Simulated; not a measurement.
**HSCl (triplet): one geometry, many settings at distance Cl1–H2 along a hydrogen transfer = 1.605 Å**

What do other methods and options give for HSCl (triplet) at this geometry, and how long do they take?

Program: an electronic-structure code, Gaussian basis. Level of theory: the settings change from run to run. These are calculated values, not measurements.

10 further runs of the same task are left out: 1 for a mislabelled method, 9 that didn't finish.

## 1. What is computed

The geometry derives from fragments relaxed apart (PBE0/def2-TZVP) and kept rigid, so it is no stationary point. A hydrogen atom is moved between rigid fragments.

3 atoms, charge 0, spin multiplicity 3.

Atoms are counted from 1 here; the program's logs count them from 0.

Bond lengths: Cl1–H2 1.605 Å.

## 2. BCCD(T) on UHF/6-31++G**

Contents of in.yaml:

```yaml
crystal:
  periodic: [false, false, false]
  atoms:
    - {symbol: Cl, position_ang: [0.000000, 0.000000, -1.675000]}
    - {symbol: H, position_ang: [0.000000, 0.000000, -0.070000]}
    - {symbol: S, position_ang: [0.000000, 0.000000, 1.745000]}
basis:
  gaussian: {orbitals: "6-31++G**"}
magnetization: {spin_polarized: true, initial_magnetization: 2}
correlation: {method: bccd_t, electrons: valence}
scf: {lower_state_search: full}
```

The run is started by

```sh
$ dft run in.yaml --threads 1 --pin off --events-out ev --progress --plain --max-ram 2393MiB
```

What it wrote, cut to the lines that bear on the results:

```text
Functional definition: HF
  name "HF"
  cite "Fock, Z. Phys. 61, 126 (1930) doi:10.1007/BF01340294"
  parent pbe
[...]
444 factors; integrals over basis functions are off by at most 1.3e-3 eV
[...]
mean field -23333.91456264 eV, -857.5055438815 hartree, gradient 1.8e-6 eV, S^2 2.014932; 21 other end points of the search recorded, 0 dependent functions left out
determinant -23333.91456264 eV, -857.5055438815 hartree, with singles and doubles -23340.98363274 eV, -857.7653274162 hartree
determinant -23333.56651120 eV, -857.4927532271 hartree, with singles and doubles -23340.70411339 eV, -857.7550552697 hartree
determinant -23331.87092021 eV, -857.4304414076 hartree, with singles and doubles -23338.90070137 eV, -857.6887811003 hartree
determinant -23331.82957606 eV, -857.4289220380 hartree, with singles and doubles -23338.88163874 eV, -857.6880805615 hartree
determinant -23333.91456264 eV, -857.5055438815 hartree, with singles and doubles -23340.99333543 eV, -857.7656839837 hartree
determinant -23333.56651120 eV, -857.4927532271 hartree, with singles and doubles -23340.71616418 eV, -857.7554981280 hartree
10 core orbitals not correlated: weight in the atoms' cores, before any rotation towards them, 1.000 or more for the frozen orbitals, at most 0.000 for the correlated occupied ones
reference -23333.91456264 eV, -857.5055438815 hartree; 8, 6 occupied and 34, 36 virtual orbitals, 444 factors
second order -6.19112210 eV of doubles, -0.00000000 eV of singles
cycle   1  -7.07388426 eV  change    4.9e-3 eV  update   3.9e-3
[...]
cycle   8  -7.07266324 eV  change   -4.6e-6 eV  update   1.4e-5
perturbative correction -0.16815805 eV, -0.0061796944 hartree
Total energy: -23341.15538393 eV, -857.7716391560 hartree
```

Wall time 12 s (1 thread of Intel Xeon Platinum 8375C at 2.90GHz, shared host).

From the report: ⟨S²⟩ of the determinant 2.015 (pure triplet: 2.00); correlation -7.2408 eV; largest double amplitude 0.04.

## 3. CCSD(T) on UHF/6-31G

in.yaml: that of step 2 with these lines changed.

```diff
@@ -7,5 +7,5 @@
 basis:
-  gaussian: {orbitals: "6-31++G**"}
+  gaussian: {orbitals: 6-31G}
 magnetization: {spin_polarized: true, initial_magnetization: 2}
-correlation: {method: bccd_t, electrons: valence}
-scf: {lower_state_search: full}
+correlation: {method: ccsd_t, electrons: valence}
+accuracy: high
```

The command is unchanged.

What it wrote, cut to the lines that bear on the results:

```text
Functional definition: HF
  name "HF"
  cite "Fock, Z. Phys. 61, 126 (1930) doi:10.1007/BF01340294"
  parent pbe
[...]
538 factors; integrals over basis functions are off by at most 4.0e-9 eV
[...]
mean field -23333.17723845 eV, -857.4784477174 hartree, gradient 1.9e-8 eV, S^2 2.010577; 16 other end points of the search recorded, 0 dependent functions left out
determinant -23333.17723845 eV, -857.4784477174 hartree, with singles and doubles -23335.57572348 eV, -857.5665904165 hartree
determinant -23332.94455694 eV, -857.4698968297 hartree, with singles and doubles -23335.44346462 eV, -857.5617299930 hartree
determinant -23331.10995574 eV, -857.4024764791 hartree, with singles and doubles -23333.49409746 eV, -857.4900920712 hartree
determinant -23331.07300748 eV, -857.4011186556 hartree, with singles and doubles -23333.49208356 eV, -857.4900180617 hartree
determinant -23333.17723845 eV, -857.4784477174 hartree, with singles and doubles -23335.57602586 eV, -857.5666015288 hartree
determinant -23332.94455694 eV, -857.4698968297 hartree, with singles and doubles -23335.44339997 eV, -857.5617276172 hartree
10 core orbitals not correlated: weight in the atoms' cores, before any rotation towards them, 1.000 or more for the frozen orbitals, at most 0.000 for the correlated occupied ones
reference -23333.17723845 eV, -857.4784477174 hartree; 8, 6 occupied and 10, 12 virtual orbitals, 538 factors
second order -1.98763684 eV of doubles, -0.00000000 eV of singles
cycle   1  -2.39878810 eV  change   -6.9e-7 eV  update   3.0e-6
[...]
cycle  15  -2.39878629 eV  change   7.6e-10 eV  update   1.7e-9
perturbative correction -0.03585597 eV, -0.0013176825 hartree
Total energy: -23335.61188070 eV, -857.5679191699 hartree
```

Wall time 3.1 s (1 thread of Intel Xeon Platinum 8375C at 2.90GHz, shared host).

From the report: ⟨S²⟩ of the determinant 2.011 (pure triplet: 2.00); correlation -2.4346 eV; T1 0.013; largest double amplitude 0.07.

## 4. MP2 on UHF/aug-cc-pVDZ

in.yaml: that of step 3 with these lines changed.

```diff
@@ -7,5 +7,5 @@
 basis:
-  gaussian: {orbitals: 6-31G}
+  gaussian: {orbitals: aug-cc-pVDZ}
 magnetization: {spin_polarized: true, initial_magnetization: 2}
-correlation: {method: ccsd_t, electrons: valence}
-accuracy: high
+correlation: {method: mp2, electrons: outside_noble_gas}
+scf: {lower_state_search: off}
```

The command is unchanged.

What it wrote, cut to the lines that bear on the results:

```text
Functional definition: HF
  name "HF"
  cite "Fock, Z. Phys. 61, 126 (1930) doi:10.1007/BF01340294"
  parent pbe
[...]
631 factors; integrals over basis functions are off by at most 1.5e-3 eV
[...]
mean field -23335.29512695 eV, -857.5562786842 hartree, gradient 6.0e-6 eV, S^2 2.015542; 0 other end points of the search recorded, 0 dependent functions left out
10 core orbitals not correlated: weight in the atoms' cores, before any rotation towards them, 1.000 or more for the frozen orbitals, at most 0.000 for the correlated occupied ones
reference -23335.29512695 eV, -857.5562786842 hartree; 8, 6 occupied and 45, 47 virtual orbitals, 631 factors
second order -7.14246076 eV of doubles, -0.00000000 eV of singles
Total energy: -23342.43758770 eV, -857.8187592757 hartree
Checks for a lower state left out: stability, starts, cluster_reference, orbital_swaps, neighbouring_geometries, increment
```

Wall time 0.54 s (1 thread of Intel Xeon Platinum 8375C at 2.90GHz, shared host).

From the report: ⟨S²⟩ of the determinant 2.016 (pure triplet: 2.00).

## 5. MP2 on ROHF/6-31++G**

in.yaml: that of step 4 with these lines changed.

```diff
@@ -7,5 +7,4 @@
 basis:
-  gaussian: {orbitals: aug-cc-pVDZ}
-magnetization: {spin_polarized: true, initial_magnetization: 2}
+  gaussian: {orbitals: "6-31++G**"}
+magnetization: {spin_polarized: false, initial_magnetization: 2}
 correlation: {method: mp2, electrons: outside_noble_gas}
-scf: {lower_state_search: off}
```

Launched as before.

What it wrote, cut to the lines that bear on the results:

```text
Functional definition: HF
  name "HF"
  cite "Fock, Z. Phys. 61, 126 (1930) doi:10.1007/BF01340294"
  parent pbe
[...]
444 factors; integrals over basis functions are off by at most 1.3e-3 eV
[...]
mean field -23333.77217307 eV, -857.5003111616 hartree, gradient 6.6e-6 eV, S^2 2.000000; 15 other end points of the search recorded, 0 dependent functions left out
[...]
10 core orbitals not correlated: weight in the atoms' cores, before any rotation towards them, 1.000 or more for the frozen orbitals, at most 0.000 for the correlated occupied ones
reference -23333.77217307 eV, -857.5003111616 hartree; 8, 6 occupied and 34, 36 virtual orbitals, 444 factors
second order -6.25621962 eV of doubles, -0.09104112 eV of singles
Total energy: -23340.11943382 eV, -857.7335686917 hartree
```

Wall time 4.2 s (1 thread of Intel Xeon Platinum 8375C at 2.90GHz, shared host).

## 6. BCCD(T) on UHF/cc-pVDZ

Contents of in.yaml:

```yaml
crystal:
  periodic: [false, false, false]
  atoms:
    - {symbol: Cl, position_ang: [0.000000, 0.000000, -1.675000]}
    - {symbol: H, position_ang: [0.000000, 0.000000, -0.070000]}
    - {symbol: S, position_ang: [0.000000, 0.000000, 1.745000]}
basis:
  gaussian: {orbitals: cc-pVDZ, fitting: {mean_field: def2-universal-jkfit}}
magnetization: {spin_polarized: true, initial_magnetization: 2}
correlation: {method: bccd_t, electrons: outside_noble_gas}
scf: {lower_state_search: full}
```

Launched as before.

What it wrote, cut to the lines that bear on the results:

```text
Functional definition: HF
  name "HF"
  cite "Fock, Z. Phys. 61, 126 (1930) doi:10.1007/BF01340294"
  parent pbe
[...]
274 factors; integrals over basis functions are off by at most 2.3e-1 eV
[...]
mean field -23335.09134631 eV, -857.5487898840 hartree, gradient 1.1e-6 eV, S^2 2.014534; 17 other end points of the search recorded, 0 dependent functions left out
determinant -23335.09134631 eV, -857.5487898840 hartree, with singles and doubles -23342.51429660 eV, -857.8215782756 hartree
determinant -23334.76916817 eV, -857.5369500555 hartree, with singles and doubles -23342.27472547 eV, -857.8127741988 hartree
determinant -23333.03822187 eV, -857.4733389523 hartree, with singles and doubles -23340.41488675 eV, -857.7444263865 hartree
determinant -23333.00201192 eV, -857.4720082614 hartree, with singles and doubles -23340.39908603 eV, -857.7438457209 hartree
determinant -23328.14874353 eV, -857.2936539375 hartree, with singles and doubles -23334.90427660 eV, -857.5419151990 hartree
determinant -23328.13189586 eV, -857.2930347972 hartree, with singles and doubles -23334.88474496 eV, -857.5411974243 hartree
determinant -23335.09134631 eV, -857.5487898840 hartree, with singles and doubles -23342.51486866 eV, -857.8215992984 hartree
determinant -23334.76916817 eV, -857.5369500555 hartree, with singles and doubles -23342.27487166 eV, -857.8127795714 hartree
10 core orbitals not correlated: weight in the atoms' cores, before any rotation towards them, 1.000 or more for the frozen orbitals, at most 0.000 for the correlated occupied ones
reference -23335.09134631 eV, -857.5487898840 hartree; 8, 6 occupied and 23, 25 virtual orbitals, 274 factors
second order -6.51897262 eV of doubles, -0.00000000 eV of singles
cycle   1  -7.41992886 eV  change    3.6e-3 eV  update   3.7e-3
[...]
cycle   8  -7.41879969 eV  change   -5.3e-6 eV  update   1.3e-5
perturbative correction -0.14478290 eV, -0.0053206735 hartree
Total energy: -23342.65492890 eV, -857.8267464174 hartree
```

It took 7 s on 1 thread of Intel Xeon Platinum 8375C at 2.90GHz, shared host.

From the report: ⟨S²⟩ of the determinant 2.015 (pure triplet: 2.00); correlation -7.5636 eV; largest double amplitude 0.06.

## 7. CISD/cc-pVTZ-DK

Contents of in.yaml:

```yaml
crystal:
  periodic: [false, false, false]
  atoms:
    - {symbol: Cl, position_ang: [0.000000, 0.000000, -1.675000]}
    - {symbol: H, position_ang: [0.000000, 0.000000, -0.070000]}
    - {symbol: S, position_ang: [0.000000, 0.000000, 1.745000]}
basis:
  gaussian: {orbitals: cc-pVTZ-DK}
magnetization: {spin_polarized: false, initial_magnetization: 2}
hamiltonian: {pseudopotentials: {relativity: none}}
correlation: {active_space: {ras: {orbitals: [6, 2, 64], electrons: 14, max_holes: 2, max_particles: 2}, fixed_orbitals: true}}
```

Same command.

What it wrote, cut to the lines that bear on the results:

```text
Functional definition: HF
  name "HF"
  cite "Fock, Z. Phys. 61, 126 (1930) doi:10.1007/BF01340294"
  parent pbe
[...]
472 factors; integrals over basis functions are off by at most 1.3e-3 eV
[...]
mean field -23317.08590693 eV, -856.8871021913 hartree, gradient 3.1e-6 eV, S^2 2.000000; 14 other end points of the search recorded, 0 dependent functions left out
reference -23317.08590693 eV, -856.8871021913 hartree; 18, 16 occupied and 64, 66 virtual orbitals, 472 factors
state -23326.34103840 eV, -857.2272219993 hartree
WARN: the results are in doubt because the basis set is contracted for relativity, which is off
Total energy: -23326.34103840 eV, -857.2272219993 hartree
In doubt: the basis set is contracted for relativity, which is off
```

Wall time 36 s (1 thread of Intel Xeon Platinum 8375C at 2.90GHz, shared host); peak memory 0.3 GiB.

From the report: 321,584 determinants. Mind the lines of doubt at the end of the log.

## 8. The runs in one table

Where basis and cores are those of an earlier UCCSDT(Q)/cc-pVDZ run (-23342.6907 eV), and the state is the same kind, the miss against it is given. † marks a result that the program doubts.

| level | correlated | functions | energy (eV) | from UCCSDT(Q) (meV) | time |
| --- | --- | --- | --- | --- | --- |
| BCCD(T) on UHF/6-31++G** | valence | 52 | -23341.1554 |  | 12 s |
| CCSD(T) on UHF/6-31G | valence | 28 | -23335.6119 |  | 3.1 s |
| MP2 on UHF/aug-cc-pVDZ | outside noble gas | 63 | -23342.4376 |  | 0.54 s |
| MP2 on ROHF/6-31++G** | outside noble gas | 52 | -23340.1194 |  | 4.2 s |
| BCCD(T) on UHF/cc-pVDZ | outside noble gas | 41 | -23342.6549 | 35.8 | 7 s |
| CISD/cc-pVTZ-DK † | valence | 82 | -23326.3410 |  | 36 s |

## 9. What came out

```
quantity                           value
    runs                               6
quickest  MP2 on UHF/aug-cc-pVDZ, 0.54 s
 slowest         CISD/cc-pVTZ-DK †, 36 s
```

**Reading.** Total energies in different bases, with other cores or another treatment of relativity can't be set against each other. CISD/cc-pVTZ-DK † took 66 times as long as MP2 on UHF/aug-cc-pVDZ; the jobs differ in more than the method.
